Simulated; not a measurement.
# BH₄ (doublet): B3LYP, r2SCAN0, wB97M-V over a scan of the distance B1–H4 along a hydrogen transfer, cc-pVDZ, part 2 of 3

Gaussian basis; cc-pVDZ, all electrons in the functionals. Earlier steps stand in the parts before.

### 15 r2SCAN0, 1.412 Å

in.yaml

```yaml
crystal:
  periodic: [false, false, false]
  atoms:
    - {symbol: B, position_ang: [-0.181146, 0.000000, 0.000000]}
    - {symbol: H, position_ang: [-0.777880, 1.033571, 0.000000]}
    - {symbol: H, position_ang: [-0.777880, -1.033571, 0.000000]}
    - {symbol: H, position_ang: [1.230854, 0.000000, 0.000000]}
    - {symbol: H, position_ang: [2.267854, 0.000000, 0.000000]}
basis:
  gaussian: {orbitals: cc-pVDZ}
magnetization: {spin_polarized: true, initial_magnetization: 1}
hamiltonian: {xc: {name: r2SCAN0}}
```

The run is started by

```bash
$ dft run in.yaml --threads 1 --pin off --events-out ev --progress --plain --max-ram 2816MiB --backend cpu
```

The log of the run (excerpt; [...] marks lines left out):

```text
Functional definition: r2SCAN0
  name "r2SCAN0"
  cite "Bursch, Neugebauer, Ehlert & Grimme, J. Chem. Phys. 156, 134105 (2022) doi:10.1063/5.0086040"
  cite "Furness, Kaplan, Ning, Perdew & Sun, J. Phys. Chem. Lett. 11, 8208 (2020) doi:10.1021/acs.jpclett.0c02405"
  cite "Furness, Kaplan, Ning, Perdew & Sun, J. Phys. Chem. Lett. 11, 9248 (2020) doi:10.1021/acs.jpclett.0c03077"
  parent r2scan
[...]
386 factors; their error is unknown
[...]
mean field -736.47822130 eV, -27.0650754297 hartree, gradient 4.8e-5 eV, S^2 0.762156; 1 other end points of the search recorded, 0 dependent functions left out
reference -736.47822880 eV, -27.0650757054 hartree; 5, 4 occupied and 29, 30 virtual orbitals, 386 factors
Total energy: -736.47822880 eV, -27.0650757054 hartree
```

It took 0.89 s on 1 thread of AMD EPYC 7R13, shared host.

From the report: ⟨S²⟩ of the determinant 0.762 (pure doublet: 0.75).

From 1.194 Å: +0.114 eV.

### 16 r2SCAN0, 1.485 Å

in.yaml

```yaml
crystal:
  periodic: [false, false, false]
  atoms:
    - {symbol: B, position_ang: [-0.186104, 0.000000, 0.000000]}
    - {symbol: H, position_ang: [-0.782837, 1.033571, 0.000000]}
    - {symbol: H, position_ang: [-0.782837, -1.033571, 0.000000]}
    - {symbol: H, position_ang: [1.298896, 0.000000, 0.000000]}
    - {symbol: H, position_ang: [2.262896, 0.000000, 0.000000]}
basis:
  gaussian: {orbitals: cc-pVDZ}
magnetization: {spin_polarized: true, initial_magnetization: 1}
hamiltonian: {xc: {name: r2SCAN0}}
```

Same command.

The log of the run (excerpt; [...] marks lines left out):

```text
Functional definition: r2SCAN0
  name "r2SCAN0"
  cite "Bursch, Neugebauer, Ehlert & Grimme, J. Chem. Phys. 156, 134105 (2022) doi:10.1063/5.0086040"
  cite "Furness, Kaplan, Ning, Perdew & Sun, J. Phys. Chem. Lett. 11, 8208 (2020) doi:10.1021/acs.jpclett.0c02405"
  cite "Furness, Kaplan, Ning, Perdew & Sun, J. Phys. Chem. Lett. 11, 9248 (2020) doi:10.1021/acs.jpclett.0c03077"
  parent r2scan
[...]
386 factors; their error is unknown
[...]
mean field -736.43824772 eV, -27.0636064278 hartree, gradient 3.7e-5 eV, S^2 0.763727; 1 other end points of the search recorded, 0 dependent functions left out
reference -736.43825529 eV, -27.0636067063 hartree; 5, 4 occupied and 29, 30 virtual orbitals, 386 factors
Total energy: -736.43825529 eV, -27.0636067063 hartree
```

Wall time 0.94 s (1 thread of AMD EPYC 7R13, shared host).

From the report: ⟨S²⟩ of the determinant 0.764 (pure doublet: 0.75).

From 1.194 Å: +0.154 eV.

### 17 r2SCAN0, 1.558 Å

in.yaml

```yaml
crystal:
  periodic: [false, false, false]
  atoms:
    - {symbol: B, position_ang: [-0.191061, 0.000000, 0.000000]}
    - {symbol: H, position_ang: [-0.787794, 1.033571, 0.000000]}
    - {symbol: H, position_ang: [-0.787794, -1.033571, 0.000000]}
    - {symbol: H, position_ang: [1.366939, 0.000000, 0.000000]}
    - {symbol: H, position_ang: [2.257939, 0.000000, 0.000000]}
basis:
  gaussian: {orbitals: cc-pVDZ}
magnetization: {spin_polarized: true, initial_magnetization: 1}
hamiltonian: {xc: {name: r2SCAN0}}
```

Same command.

The log of the run (excerpt; [...] marks lines left out):

```text
Functional definition: r2SCAN0
  name "r2SCAN0"
  cite "Bursch, Neugebauer, Ehlert & Grimme, J. Chem. Phys. 156, 134105 (2022) doi:10.1063/5.0086040"
  cite "Furness, Kaplan, Ning, Perdew & Sun, J. Phys. Chem. Lett. 11, 8208 (2020) doi:10.1021/acs.jpclett.0c02405"
  cite "Furness, Kaplan, Ning, Perdew & Sun, J. Phys. Chem. Lett. 11, 9248 (2020) doi:10.1021/acs.jpclett.0c03077"
  parent r2scan
[...]
386 factors; their error is unknown
[...]
mean field -736.42827612 eV, -27.0632399785 hartree, gradient 4.4e-5 eV, S^2 0.763059; 1 other end points of the search recorded, 0 dependent functions left out
reference -736.42828378 eV, -27.0632402598 hartree; 5, 4 occupied and 29, 30 virtual orbitals, 386 factors
Total energy: -736.42828378 eV, -27.0632402598 hartree
```

Run time: 1.1 s. Hardware: 1 thread of AMD EPYC 7R13, shared host.

From the report: ⟨S²⟩ of the determinant 0.763 (pure doublet: 0.75).

From 1.194 Å: +0.164 eV.

### 18 r2SCAN0, 1.631 Å

in.yaml

```yaml
crystal:
  periodic: [false, false, false]
  atoms:
    - {symbol: B, position_ang: [-0.196018, 0.000000, 0.000000]}
    - {symbol: H, position_ang: [-0.792752, 1.033571, 0.000000]}
    - {symbol: H, position_ang: [-0.792752, -1.033571, 0.000000]}
    - {symbol: H, position_ang: [1.434982, 0.000000, 0.000000]}
    - {symbol: H, position_ang: [2.252982, 0.000000, 0.000000]}
basis:
  gaussian: {orbitals: cc-pVDZ}
magnetization: {spin_polarized: true, initial_magnetization: 1}
hamiltonian: {xc: {name: r2SCAN0}}
```

The command is unchanged.

The log of the run (excerpt; [...] marks lines left out):

```text
Functional definition: r2SCAN0
  name "r2SCAN0"
  cite "Bursch, Neugebauer, Ehlert & Grimme, J. Chem. Phys. 156, 134105 (2022) doi:10.1063/5.0086040"
  cite "Furness, Kaplan, Ning, Perdew & Sun, J. Phys. Chem. Lett. 11, 8208 (2020) doi:10.1021/acs.jpclett.0c02405"
  cite "Furness, Kaplan, Ning, Perdew & Sun, J. Phys. Chem. Lett. 11, 9248 (2020) doi:10.1021/acs.jpclett.0c03077"
  parent r2scan
[...]
386 factors; their error is unknown
[...]
mean field -736.42303381 eV, -27.0630473272 hartree, gradient 3.5e-5 eV, S^2 0.760670; 1 other end points of the search recorded, 0 dependent functions left out
reference -736.42304149 eV, -27.0630476095 hartree; 5, 4 occupied and 29, 30 virtual orbitals, 386 factors
Total energy: -736.42304149 eV, -27.0630476095 hartree
```

Wall time 0.79 s (1 thread of AMD EPYC 7R13, shared host).

From the report: ⟨S²⟩ of the determinant 0.761 (pure doublet: 0.75).

From 1.194 Å: +0.169 eV.

### 19 r2SCAN0, 1.704 Å

in.yaml

```yaml
crystal:
  periodic: [false, false, false]
  atoms:
    - {symbol: B, position_ang: [-0.200976, 0.000000, 0.000000]}
    - {symbol: H, position_ang: [-0.797709, 1.033571, 0.000000]}
    - {symbol: H, position_ang: [-0.797709, -1.033571, 0.000000]}
    - {symbol: H, position_ang: [1.503024, 0.000000, 0.000000]}
    - {symbol: H, position_ang: [2.248024, 0.000000, 0.000000]}
basis:
  gaussian: {orbitals: cc-pVDZ}
magnetization: {spin_polarized: true, initial_magnetization: 1}
hamiltonian: {xc: {name: r2SCAN0}}
```

The command is unchanged.

The log of the run (excerpt; [...] marks lines left out):

```text
Functional definition: r2SCAN0
  name "r2SCAN0"
  cite "Bursch, Neugebauer, Ehlert & Grimme, J. Chem. Phys. 156, 134105 (2022) doi:10.1063/5.0086040"
  cite "Furness, Kaplan, Ning, Perdew & Sun, J. Phys. Chem. Lett. 11, 8208 (2020) doi:10.1021/acs.jpclett.0c02405"
  cite "Furness, Kaplan, Ning, Perdew & Sun, J. Phys. Chem. Lett. 11, 9248 (2020) doi:10.1021/acs.jpclett.0c03077"
  parent r2scan
[...]
386 factors; their error is unknown
[...]
mean field -736.36216120 eV, -27.0608103001 hartree, gradient 3.0e-5 eV, S^2 0.757972; 1 other end points of the search recorded, 0 dependent functions left out
reference -736.36216882 eV, -27.0608105798 hartree; 5, 4 occupied and 29, 30 virtual orbitals, 386 factors
Total energy: -736.36216882 eV, -27.0608105798 hartree
```

Run time: 1.1 s. Hardware: 1 thread of AMD EPYC 7R13, shared host.

From the report: ⟨S²⟩ of the determinant 0.758 (pure doublet: 0.75).

From 1.194 Å: +0.230 eV.

### 20 wB97M-V, 1.110 Å

in.yaml

```yaml
crystal:
  periodic: [false, false, false]
  atoms:
    - {symbol: B, position_ang: [-0.160638, 0.000000, 0.000000]}
    - {symbol: H, position_ang: [-0.757372, 1.033571, 0.000000]}
    - {symbol: H, position_ang: [-0.757372, -1.033571, 0.000000]}
    - {symbol: H, position_ang: [0.949362, 0.000000, 0.000000]}
    - {symbol: H, position_ang: [2.288362, 0.000000, 0.000000]}
basis:
  gaussian: {orbitals: cc-pVDZ}
magnetization: {spin_polarized: true, initial_magnetization: 1}
hamiltonian: {xc: {name: wB97M-V}}
output: {forces: true, orbitals: {seedname: orbitals}}
```

The command is unchanged.

The log of the run:

```text
Functional definition: wB97M-V
  name "wB97M-V"
  cite "Mardirossian & Head-Gordon, J. Chem. Phys. 144, 214110 (2016) doi:10.1063/1.4952647"
  cite "Becke, J. Chem. Phys. 107, 8554 (1997) doi:10.1063/1.475007"
  cite "Vydrov & Van Voorhis, J. Chem. Phys. 133, 244103 (2010) doi:10.1063/1.3521275"
  # Of w^i u^j: cxij and so on, Table III.
  parameter omega = 0.3/bohr
  parameter cx = 0.15
  parameter cx01 = 1.007
  parameter cx10 = 0.259
  parameter css00 = 0.443
  parameter css04 = -1.437
  parameter css10 = -4.535
  parameter css20 = -3.390
  parameter css43 = 4.278
  parameter cos00 = 1.000
  parameter cos10 = 1.358
  parameter cos20 = 2.924
  parameter cos21 = -8.812
  parameter cos60 = -1.390
  parameter cos61 = 9.142
  parameter b = 6.0
  parameter c = 0.01
  gx(w, u) = 1 - cx + cx01*u + cx10*w
  gss(w, u) = css00 + css04*u^4 + css10*w + css20*w^2 + css43*w^4*u^3
  gos(w, u) = cos00 + cos10*w + (cos20 + cos21*u)*w^2 + (cos60 + cos61*u)*w^6
  exchange = spin_sum(e_x_unif_sr(omega)*gx(b97_w, b97_u_x)) + cx*exact_x_sr(omega) + exact_x_lr(omega)
  correlation = spin_sum(e_c_pw_mod_same_spin*gss(b97_w, b97_u_same))
      + integral(e_c_pw_mod_opposite_spin*gos(b97_w_opposite, b97_u_opposite)) + vv10(b, c)
305 factors; integrals over basis functions are off by at most 1.1e-3 eV
126 factors; integrals over basis functions are off by at most 1.8e-5 eV
mean field evaluation 1: about -735.5234 eV, gradient 5.3e0 eV
mean field evaluation 2: about -735.8112 eV, gradient 1.5e0 eV
mean field evaluation 4: about -735.8616 eV, gradient 2.0e-1 eV
mean field evaluation 8: about -735.8640 eV, gradient 6.6e-3 eV
mean field -735.86399677 eV, -27.0425030949 hartree, gradient 1.2e-5 eV, S^2 0.751181; 0 other end points of the search recorded, 0 dependent functions left out
the calculation of the forces begins
reference -735.86402915 eV, -27.0425042847 hartree; 5, 4 occupied and 29, 30 virtual orbitals, 305 factors
Total energy: -735.86402915 eV, -27.0425042847 hartree
Atom 0 at    -0.160638     0.000000     0.000000 Å, force    -3.367586    -0.000000    -0.000000 eV/Å
Atom 1 at    -0.757372     1.033571     0.000000 Å, force    -0.083970     0.165220    -0.000000 eV/Å
Atom 2 at    -0.757372    -1.033571     0.000000 Å, force    -0.083970    -0.165220    -0.000000 eV/Å
Atom 3 at     0.949362     0.000000     0.000000 Å, force     2.748797     0.000000    -0.000000 eV/Å
Atom 4 at     2.288362     0.000000     0.000000 Å, force     0.786729     0.000000    -0.000000 eV/Å
Dipole moment:    -0.100949     0.000000    -0.000000 e Å
```

Run time: 1.6 s. Hardware: 1 thread of AMD EPYC 7R13, shared host.

From the report: ⟨S²⟩ of the determinant 0.751 (pure doublet: 0.75).

### 21 wB97M-V, 1.194 Å

in.yaml

```yaml
crystal:
  periodic: [false, false, false]
  atoms:
    - {symbol: B, position_ang: [-0.166306, 0.000000, 0.000000]}
    - {symbol: H, position_ang: [-0.763040, 1.033571, 0.000000]}
    - {symbol: H, position_ang: [-0.763040, -1.033571, 0.000000]}
    - {symbol: H, position_ang: [1.027159, 0.000000, 0.000000]}
    - {symbol: H, position_ang: [2.282694, 0.000000, 0.000000]}
basis:
  gaussian: {orbitals: cc-pVDZ}
magnetization: {spin_polarized: true, initial_magnetization: 1}
hamiltonian: {xc: {name: wB97M-V}}
output: {forces: true, orbitals: {seedname: orbitals}}
```

The command is unchanged.

The log of the run:

```text
Functional definition: wB97M-V
  name "wB97M-V"
  cite "Mardirossian & Head-Gordon, J. Chem. Phys. 144, 214110 (2016) doi:10.1063/1.4952647"
  cite "Becke, J. Chem. Phys. 107, 8554 (1997) doi:10.1063/1.475007"
  cite "Vydrov & Van Voorhis, J. Chem. Phys. 133, 244103 (2010) doi:10.1063/1.3521275"
  # Of w^i u^j: cxij and so on, Table III.
  parameter omega = 0.3/bohr
  parameter cx = 0.15
  parameter cx01 = 1.007
  parameter cx10 = 0.259
  parameter css00 = 0.443
  parameter css04 = -1.437
  parameter css10 = -4.535
  parameter css20 = -3.390
  parameter css43 = 4.278
  parameter cos00 = 1.000
  parameter cos10 = 1.358
  parameter cos20 = 2.924
  parameter cos21 = -8.812
  parameter cos60 = -1.390
  parameter cos61 = 9.142
  parameter b = 6.0
  parameter c = 0.01
  gx(w, u) = 1 - cx + cx01*u + cx10*w
  gss(w, u) = css00 + css04*u^4 + css10*w + css20*w^2 + css43*w^4*u^3
  gos(w, u) = cos00 + cos10*w + (cos20 + cos21*u)*w^2 + (cos60 + cos61*u)*w^6
  exchange = spin_sum(e_x_unif_sr(omega)*gx(b97_w, b97_u_x)) + cx*exact_x_sr(omega) + exact_x_lr(omega)
  correlation = spin_sum(e_c_pw_mod_same_spin*gss(b97_w, b97_u_same))
      + integral(e_c_pw_mod_opposite_spin*gos(b97_w_opposite, b97_u_opposite)) + vv10(b, c)
305 factors; integrals over basis functions are off by at most 1.2e-3 eV
126 factors; integrals over basis functions are off by at most 1.7e-5 eV
mean field evaluation 1: about -735.6659 eV, gradient 4.9e0 eV
mean field evaluation 2: about -735.9376 eV, gradient 1.5e0 eV
mean field evaluation 4: about -735.9906 eV, gradient 2.0e-1 eV
mean field evaluation 8: about -735.9930 eV, gradient 7.9e-3 eV
mean field -735.99302813 eV, -27.0472449097 hartree, gradient 1.5e-5 eV, S^2 0.751815; 0 other end points of the search recorded, 0 dependent functions left out
the calculation of the forces begins
reference -735.99306050 eV, -27.0472460993 hartree; 5, 4 occupied and 29, 30 virtual orbitals, 305 factors
Total energy: -735.99306050 eV, -27.0472460993 hartree
Atom 0 at    -0.166306     0.000000     0.000000 Å, force    -1.193802    -0.000000     0.000000 eV/Å
Atom 1 at    -0.763040     1.033571     0.000000 Å, force    -0.037454     0.188013    -0.000000 eV/Å
Atom 2 at    -0.763040    -1.033571     0.000000 Å, force    -0.037454    -0.188013    -0.000000 eV/Å
Atom 3 at     1.027159     0.000000     0.000000 Å, force     0.549175    -0.000000    -0.000000 eV/Å
Atom 4 at     2.282694     0.000000     0.000000 Å, force     0.719536     0.000000    -0.000000 eV/Å
Dipole moment:    -0.134625    -0.000000    -0.000000 e Å
```

It took 2.3 s on 1 thread of AMD EPYC 7R13, shared host.

From the report: ⟨S²⟩ of the determinant 0.752 (pure doublet: 0.75).

### 22 wB97M-V, 1.266 Å

in.yaml

```yaml
crystal:
  periodic: [false, false, false]
  atoms:
    - {symbol: B, position_ang: [-0.171232, 0.000000, 0.000000]}
    - {symbol: H, position_ang: [-0.767965, 1.033571, 0.000000]}
    - {symbol: H, position_ang: [-0.767965, -1.033571, 0.000000]}
    - {symbol: H, position_ang: [1.094768, 0.000000, 0.000000]}
    - {symbol: H, position_ang: [2.277768, 0.000000, 0.000000]}
basis:
  gaussian: {orbitals: cc-pVDZ}
magnetization: {spin_polarized: true, initial_magnetization: 1}
hamiltonian: {xc: {name: wB97M-V}}
output: {forces: true, orbitals: {seedname: orbitals}}
```

Launched as before.

The log of the run:

```text
Functional definition: wB97M-V
  name "wB97M-V"
  cite "Mardirossian & Head-Gordon, J. Chem. Phys. 144, 214110 (2016) doi:10.1063/1.4952647"
  cite "Becke, J. Chem. Phys. 107, 8554 (1997) doi:10.1063/1.475007"
  cite "Vydrov & Van Voorhis, J. Chem. Phys. 133, 244103 (2010) doi:10.1063/1.3521275"
  # Of w^i u^j: cxij and so on, Table III.
  parameter omega = 0.3/bohr
  parameter cx = 0.15
  parameter cx01 = 1.007
  parameter cx10 = 0.259
  parameter css00 = 0.443
  parameter css04 = -1.437
  parameter css10 = -4.535
  parameter css20 = -3.390
  parameter css43 = 4.278
  parameter cos00 = 1.000
  parameter cos10 = 1.358
  parameter cos20 = 2.924
  parameter cos21 = -8.812
  parameter cos60 = -1.390
  parameter cos61 = 9.142
  parameter b = 6.0
  parameter c = 0.01
  gx(w, u) = 1 - cx + cx01*u + cx10*w
  gss(w, u) = css00 + css04*u^4 + css10*w + css20*w^2 + css43*w^4*u^3
  gos(w, u) = cos00 + cos10*w + (cos20 + cos21*u)*w^2 + (cos60 + cos61*u)*w^6
  exchange = spin_sum(e_x_unif_sr(omega)*gx(b97_w, b97_u_x)) + cx*exact_x_sr(omega) + exact_x_lr(omega)
  correlation = spin_sum(e_c_pw_mod_same_spin*gss(b97_w, b97_u_same))
      + integral(e_c_pw_mod_opposite_spin*gos(b97_w_opposite, b97_u_opposite)) + vv10(b, c)
305 factors; integrals over basis functions are off by at most 1.2e-3 eV
126 factors; integrals over basis functions are off by at most 1.6e-5 eV
mean field evaluation 1: about -735.6806 eV, gradient 4.7e0 eV
mean field evaluation 2: about -735.9364 eV, gradient 1.5e0 eV
mean field evaluation 4: about -735.9891 eV, gradient 1.9e-1 eV
mean field evaluation 8: about -735.9916 eV, gradient 9.3e-3 eV
mean field -735.99161691 eV, -27.0471930483 hartree, gradient 1.8e-5 eV, S^2 0.752637; 0 other end points of the search recorded, 0 dependent functions left out
the calculation of the forces begins
reference -735.99164929 eV, -27.0471942382 hartree; 5, 4 occupied and 29, 30 virtual orbitals, 305 factors
Total energy: -735.99164929 eV, -27.0471942382 hartree
Atom 0 at    -0.171232     0.000000     0.000000 Å, force    -0.123036     0.000000    -0.000000 eV/Å
Atom 1 at    -0.767965     1.033571     0.000000 Å, force     0.002610     0.210001     0.000000 eV/Å
Atom 2 at    -0.767965    -1.033571     0.000000 Å, force     0.002610    -0.210001     0.000000 eV/Å
Atom 3 at     1.094768     0.000000     0.000000 Å, force    -0.464647    -0.000000    -0.000000 eV/Å
Atom 4 at     2.277768     0.000000     0.000000 Å, force     0.582464     0.000000     0.000000 eV/Å
Dipole moment:    -0.159860     0.000000     0.000000 e Å
```

Wall time 1.6 s (1 thread of AMD EPYC 7R13, shared host).

From the report: ⟨S²⟩ of the determinant 0.753 (pure doublet: 0.75).

From 1.194 Å: +0.001 eV.

### 23 wB97M-V, 1.339 Å

in.yaml

```yaml
crystal:
  periodic: [false, false, false]
  atoms:
    - {symbol: B, position_ang: [-0.176189, 0.000000, 0.000000]}
    - {symbol: H, position_ang: [-0.772923, 1.033571, 0.000000]}
    - {symbol: H, position_ang: [-0.772922, -1.033571, 0.000000]}
    - {symbol: H, position_ang: [1.162811, 0.000000, 0.000000]}
    - {symbol: H, position_ang: [2.272811, 0.000000, 0.000000]}
basis:
  gaussian: {orbitals: cc-pVDZ}
magnetization: {spin_polarized: true, initial_magnetization: 1}
hamiltonian: {xc: {name: wB97M-V}}
output: {orbitals: {seedname: orbitals}}
```

The command is unchanged.

The log of the run (excerpt; [...] marks lines left out):

```text
Functional definition: wB97M-V
  name "wB97M-V"
  cite "Mardirossian & Head-Gordon, J. Chem. Phys. 144, 214110 (2016) doi:10.1063/1.4952647"
  cite "Becke, J. Chem. Phys. 107, 8554 (1997) doi:10.1063/1.475007"
  cite "Vydrov & Van Voorhis, J. Chem. Phys. 133, 244103 (2010) doi:10.1063/1.3521275"
  # Of w^i u^j: cxij and so on, Table III.
[...]
  gx(w, u) = 1 - cx + cx01*u + cx10*w
[...]
      + integral(e_c_pw_mod_opposite_spin*gos(b97_w_opposite, b97_u_opposite)) + vv10(b, c)
386 factors; their error is unknown
126 factors; integrals over basis functions are off by at most 1.5e-5 eV
[...]
mean field -735.94131111 eV, -27.0453443444 hartree, gradient 9.0e-5 eV, S^2 0.753671; 0 other end points of the search recorded, 0 dependent functions left out
reference -735.94134351 eV, -27.0453455351 hartree; 5, 4 occupied and 29, 30 virtual orbitals, 386 factors
Total energy: -735.94134351 eV, -27.0453455351 hartree
```

Wall time 2.5 s (1 thread of AMD EPYC 7R13, shared host).

From the report: ⟨S²⟩ of the determinant 0.754 (pure doublet: 0.75).

From 1.194 Å: +0.052 eV.

### 24 wB97M-V, 1.412 Å

in.yaml

```yaml
crystal:
  periodic: [false, false, false]
  atoms:
    - {symbol: B, position_ang: [-0.181146, 0.000000, 0.000000]}
    - {symbol: H, position_ang: [-0.777880, 1.033571, 0.000000]}
    - {symbol: H, position_ang: [-0.777880, -1.033571, 0.000000]}
    - {symbol: H, position_ang: [1.230854, 0.000000, 0.000000]}
    - {symbol: H, position_ang: [2.267854, 0.000000, 0.000000]}
basis:
  gaussian: {orbitals: cc-pVDZ}
magnetization: {spin_polarized: true, initial_magnetization: 1}
hamiltonian: {xc: {name: wB97M-V}}
output: {forces: true, orbitals: {seedname: orbitals}}
```

Same command.

The log of the run:

```text
Functional definition: wB97M-V
  name "wB97M-V"
  cite "Mardirossian & Head-Gordon, J. Chem. Phys. 144, 214110 (2016) doi:10.1063/1.4952647"
  cite "Becke, J. Chem. Phys. 107, 8554 (1997) doi:10.1063/1.475007"
  cite "Vydrov & Van Voorhis, J. Chem. Phys. 133, 244103 (2010) doi:10.1063/1.3521275"
  # Of w^i u^j: cxij and so on, Table III.
  parameter omega = 0.3/bohr
  parameter cx = 0.15
  parameter cx01 = 1.007
  parameter cx10 = 0.259
  parameter css00 = 0.443
  parameter css04 = -1.437
  parameter css10 = -4.535
  parameter css20 = -3.390
  parameter css43 = 4.278
  parameter cos00 = 1.000
  parameter cos10 = 1.358
  parameter cos20 = 2.924
  parameter cos21 = -8.812
  parameter cos60 = -1.390
  parameter cos61 = 9.142
  parameter b = 6.0
  parameter c = 0.01
  gx(w, u) = 1 - cx + cx01*u + cx10*w
  gss(w, u) = css00 + css04*u^4 + css10*w + css20*w^2 + css43*w^4*u^3
  gos(w, u) = cos00 + cos10*w + (cos20 + cos21*u)*w^2 + (cos60 + cos61*u)*w^6
  exchange = spin_sum(e_x_unif_sr(omega)*gx(b97_w, b97_u_x)) + cx*exact_x_sr(omega) + exact_x_lr(omega)
  correlation = spin_sum(e_c_pw_mod_same_spin*gss(b97_w, b97_u_same))
      + integral(e_c_pw_mod_opposite_spin*gos(b97_w_opposite, b97_u_opposite)) + vv10(b, c)
303 factors; integrals over basis functions are off by at most 1.1e-3 eV
126 factors; integrals over basis functions are off by at most 1.4e-5 eV
mean field evaluation 1: about -735.6264 eV, gradient 4.5e0 eV
mean field evaluation 2: about -735.8418 eV, gradient 1.3e0 eV
mean field evaluation 4: about -735.8820 eV, gradient 1.4e-1 eV
mean field evaluation 8: about -735.8848 eV, gradient 1.2e-2 eV
mean field evaluation 16: about -735.7317 eV, gradient 1.7e0 eV
mean field -735.88483592 eV, -27.0432689194 hartree, gradient 2.1e-5 eV, S^2 0.754628; 1 other end points of the search recorded, 0 dependent functions left out
the calculation of the forces begins
reference -735.88486834 eV, -27.0432701108 hartree; 5, 4 occupied and 29, 30 virtual orbitals, 303 factors
Total energy: -735.88486834 eV, -27.0432701108 hartree
Atom 0 at    -0.181146     0.000000     0.000000 Å, force     0.413823    -0.000000    -0.000000 eV/Å
Atom 1 at    -0.777880     1.033571     0.000000 Å, force     0.067560     0.263223    -0.000000 eV/Å
Atom 2 at    -0.777880    -1.033571     0.000000 Å, force     0.067560    -0.263223     0.000000 eV/Å
Atom 3 at     1.230854     0.000000     0.000000 Å, force    -0.670090    -0.000000    -0.000000 eV/Å
Atom 4 at     2.267854     0.000000     0.000000 Å, force     0.121148    -0.000000     0.000000 eV/Å
Dipole moment:    -0.183377     0.000000     0.000000 e Å
```

Wall time 1.9 s (1 thread of AMD EPYC 7R13, shared host).

From the report: ⟨S²⟩ of the determinant 0.755 (pure doublet: 0.75).

From 1.194 Å: +0.108 eV.

(Continued in part 3 of 3.)
